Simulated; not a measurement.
# AlO (doublet): from Hartree-Fock to the top rungs at distance Al1–O2 = 1.934 Å, 6-31G, part 2 of 2

Gaussian basis; 6-31G, core rule «outside noble gas», up to 6 orbitals frozen. Earlier steps stand in the parts before.

### Step 12. CASSCF and MRCISD+Q, 3 electrons in 3 orbitals

The input, in.yaml:

```yaml
crystal:
  periodic: [false, false, false]
  atoms:
    - {symbol: Al, position_ang: [0.000000, 0.000000, 0.000000]}
    - {symbol: O, position_ang: [0.000000, 0.000000, 1.934000]}
basis:
  gaussian: {orbitals: 6-31G}
magnetization: {spin_polarized: false, initial_magnetization: 1}
correlation: {method: fic_mrcisd_q, electrons: outside_noble_gas, active_space: {window: {electrons: 3, orbitals: 3}}}
```

Run with:

```bash
$ dft run in.yaml --threads 1 --pin off --events-out ev --progress --plain --max-ram 2393MiB
```

What it wrote (excerpt; [...] marks lines left out):

```text
Functional definition: HF
  name "HF"
  cite "Fock, Z. Phys. 61, 126 (1930) doi:10.1007/BF01340294"
  parent pbe
[...]
213 factors; integrals over basis functions are off by at most 1.8e-4 eV
[...]
mean field -8618.10491963 eV, -316.7095142349 hartree, gradient 7.0e-6 eV, S^2 0.750000; 12 other end points of the search recorded, 0 dependent functions left out
reference -8618.10491963 eV, -316.7095142349 hartree; 11, 10 occupied and 11, 12 virtual orbitals, 213 factors
state -8618.57678113 eV, -316.7268548255 hartree
contracted CI cycle   1: correlation 0.00000000 eV, 0.0000000000 hartree, residual 1.47e1 eV
contracted CI cycle   2: correlation -2.77290115 eV, -0.1019022378 hartree, residual 3.31e0 eV
contracted CI cycle   3: correlation -3.00333325 eV, -0.1103704613 hartree, residual 1.29e0 eV
[...]
contracted CI cycle   3: correlation -3.12455194 eV, -0.1148251658 hartree, residual 1.27e0 eV
contracted CI cycle   4: correlation -3.16027447 eV, -0.1161379448 hartree, residual 3.75e-1 eV
contracted CI cycle   5: correlation -3.16381529 eV, -0.1162680672 hartree, residual 1.40e-1 eV
contracted CI cycle   6: correlation -3.16425528 eV, -0.1162842366 hartree, residual 4.56e-2 eV
contracted CI cycle   7: correlation -3.16430610 eV, -0.1162861042 hartree, residual 1.43e-2 eV
contracted CI cycle   8: correlation -3.16431091 eV, -0.1162862811 hartree, residual 5.46e-3 eV
contracted CI cycle   9: correlation -3.16431167 eV, -0.1162863091 hartree, residual 2.04e-3 eV
contracted CI cycle  10: correlation -3.16431179 eV, -0.1162863135 hartree, residual 9.84e-4 eV
state -8618.45711818 eV, -316.7224572929 hartree; corrected -8621.82904445 eV, -316.8463732979 hartree
state -8618.57678113 eV, -316.7268548255 hartree; corrected -8621.86744546 eV, -316.8477845088 hartree
[...]
Total energy: -8621.86744546 eV, -316.8477845088 hartree
```

Wall time 1.4 s (1 thread of Arm Neoverse V1, shared host).

From the report: 5 determinants; active occupations 1.98, 1.00, 0.02.

### Step 13. CASSCF and NEVPT2, 3 electrons in 3 orbitals

Edit in.yaml of step 12 so:

```diff
@@ -8,2 +8,2 @@
 magnetization: {spin_polarized: false, initial_magnetization: 1}
-correlation: {method: fic_mrcisd_q, electrons: outside_noble_gas, active_space: {window: {electrons: 3, orbitals: 3}}}
+correlation: {method: sc_nevpt2, electrons: outside_noble_gas, active_space: {window: {electrons: 3, orbitals: 3}}}
```

The command is unchanged.

What it wrote (excerpt; [...] marks lines left out):

```text
Functional definition: HF
  name "HF"
  cite "Fock, Z. Phys. 61, 126 (1930) doi:10.1007/BF01340294"
  parent pbe
[...]
213 factors; integrals over basis functions are off by at most 1.8e-4 eV
[...]
mean field -8618.10491963 eV, -316.7095142349 hartree, gradient 7.0e-6 eV, S^2 0.750000; 12 other end points of the search recorded, 0 dependent functions left out
reference -8618.10491963 eV, -316.7095142349 hartree; 11, 10 occupied and 11, 12 virtual orbitals, 213 factors
state -8618.57678113 eV, -316.7268548255 hartree
state -8618.57678113 eV, -316.7268548255 hartree; corrected -8621.31804494 eV, -316.8275944123 hartree
state -8618.45711818 eV, -316.7224572929 hartree
state -8618.45711818 eV, -316.7224572929 hartree; corrected -8621.35036256 eV, -316.8287820629 hartree
state -8618.45711818 eV, -316.7224572929 hartree; corrected -8621.35036256 eV, -316.8287820629 hartree
WARN: the results are in doubt because another end's mean lies 0.120 eV lower, and its corrected mean 0.032 eV higher
Total energy: -8621.35036256 eV, -316.8287820629 hartree
In doubt: another end's mean lies 0.120 eV lower, and its corrected mean 0.032 eV higher
```

It took 0.93 s on 1 thread of Arm Neoverse V1, shared host.

From the report: 4 determinants; active occupations 1.94, 1.00, 0.06. The program marks this result as in doubt; its last lines say why.

### Step 14. Full CI

Edit in.yaml of step 13 so:

```diff
@@ -8,2 +8,2 @@
 magnetization: {spin_polarized: false, initial_magnetization: 1}
-correlation: {method: sc_nevpt2, electrons: outside_noble_gas, active_space: {window: {electrons: 3, orbitals: 3}}}
+correlation: {method: fci, electrons: outside_noble_gas}
```

Same command.

What it wrote (excerpt; [...] marks lines left out):

```text
Functional definition: HF
  name "HF"
  cite "Fock, Z. Phys. 61, 126 (1930) doi:10.1007/BF01340294"
  parent pbe
[...]
390 factors; integrals over basis functions are off by at most 1.1e-7 eV
[...]
mean field -8618.10503063 eV, -316.7095183142 hartree, gradient 7.2e-6 eV, S^2 0.750000; 12 other end points of the search recorded, 0 dependent functions left out
[...]
determinant -8618.10503063 eV, -316.7095183142 hartree, with singles and doubles -8621.78779278 eV, -316.8448573270 hartree
determinant -8617.32886891 eV, -316.6809948970 hartree, with singles and doubles -8621.58098865 eV, -316.8372574155 hartree
determinant -8618.10503063 eV, -316.7095183142 hartree, with singles and doubles -8621.79031244 eV, -316.8449499229 hartree
determinant -8617.32886891 eV, -316.6809948970 hartree, with singles and doubles -8621.63844094 eV, -316.8393687481 hartree
6 core orbitals not correlated: weight in the atoms' cores, before any rotation towards them, 1.000 or more for the frozen orbitals, at most 0.000 for the correlated occupied ones
reference -8618.10503063 eV, -316.7095183142 hartree; 5, 4 occupied and 11, 12 virtual orbitals, 390 factors
state -8621.88370025 eV, -316.8483818615 hartree
Total energy: -8621.88370025 eV, -316.8483818615 hartree
```

Run time: 35 s. Hardware: 1 thread of Arm Neoverse V1, shared host; peak memory 0.29 GiB.

From the report: 1,987,440 determinants, symmetry B1.

### Step 15. How many determinants matter

Natural occupations of the FCI state about the gap (report; correlated orbitals 1 to 10): 1.987, 1.966, 1.962, 1.898, 0.992, 0.058, 0.049, 0.040, 0.014, 0.014. The count of effectively unpaired electrons, Σ n²(2 − n)², is 1.08; a single determinant of this spin has 1.

### Step 16. Misses and costs

The yardstick is full CI for this spin, exact in this basis with these frozen cores. Rows without a time come out of other runs: HF, MP2 and CCSD of CCSD(T), CCSDT of CCSDT(Q), CASSCF and MRCISD of the multireference runs.

Differences are taken before rounding.

```
       method  energy from the lowest RHF (kcal/mol)  from FCI (kcal/mol)    time
          RHF                                   0.00               +87.14        
          UHF                                  -0.74               +86.40        
         RMP2                                 -73.51               +13.64        
         UMP2                                 -73.85               +13.29        
         CISD                                 -79.91                +7.23  0.84 s
        RCCSD                                 -84.98                +2.16        
        UCCSD                                 -84.99                +2.15        
     RCCSD(T)                                 -86.59                +0.55   1.3 s
     UCCSD(T)                                 -86.60                +0.54   1.8 s
      BCCD(T)                                 -86.68                +0.46   1.4 s
       RCCSDT                                 -86.87                +0.27        
       UCCSDT                                 -86.88                +0.26        
       CISDTQ                                 -86.85                +0.29   4.4 s
    RCCSDT(Q)                                 -87.12                +0.02   4.1 s
    UCCSDT(Q)                                 -87.18                -0.04   4.5 s
      RCCSDTQ                                 -87.14                 0.00    31 s
      UCCSDTQ                                 -87.15                -0.01    33 s
  CASSCF pair                                 -10.88               +76.26        
  MRCISD pair                                 -81.17                +5.97        
MRCISD+Q pair                                 -86.77                +0.37   1.4 s
          FCI                                 -87.14                    0    35 s
```

Among the levels timed on like hardware and quicker than the yardstick, those that no quicker one beats, quickest first: CISD (0.84 s, +7.23 kcal/mol); RCCSD(T) (1.3 s, +0.55 kcal/mol); BCCD(T) (1.4 s, +0.46 kcal/mol); MRCISD+Q pair (1.4 s, +0.37 kcal/mol); RCCSDT(Q) (4.1 s, +0.02 kcal/mol); RCCSDTQ (31 s, 0.00 kcal/mol).

Not comparable, so not listed: CASSCF and NEVPT2, 3 electrons in 3 orbitals (they don't share determinant, frozen orbitals or solution with the rows shown, or repeat one).

### Step 17. Summary of results

The summary covers parts 1 to 2.

| quantity | value |
| --- | --- |
| FCI below the RHF energy | -3.7788 eV |
| RMP2 from FCI | +13.64 kcal/mol |
| UMP2 from FCI | +13.29 kcal/mol |
| RCCSD from FCI | +2.16 kcal/mol |
| RCCSD(T) from FCI | +0.55 kcal/mol |
| UCCSD(T) from FCI | +0.54 kcal/mol |
| RCCSDT(Q) from FCI | +0.02 kcal/mol |
| UCCSDT(Q) from FCI | -0.04 kcal/mol |
| MRCISD+Q pair from FCI | +0.37 kcal/mol |
| levels within 1 kcal/mol (43 meV) | RCCSD(T), UCCSD(T), BCCD(T), RCCSDT, UCCSDT, CISDTQ, RCCSDT(Q), UCCSDT(Q), RCCSDTQ, UCCSDTQ, MRCISD+Q pair |
| T1 diagnostic | 0.027 |
| effectively unpaired electrons | 1.08 |

RCCSD(T) misses by +0.55 kcal/mol, 0.6 % of the correlation energy. One determinant dominates. These misses are within one basis, not against nature; the frozen cores of restricted and unrestricted runs differ, which can shift their rows.

RCCSDTQ reaches 0.00 kcal/mol from the reference in 31 s, where FCI took 35 s; the quickest level in the cost chart, CISD, takes 0.84 s and misses by 7.23 kcal/mol.
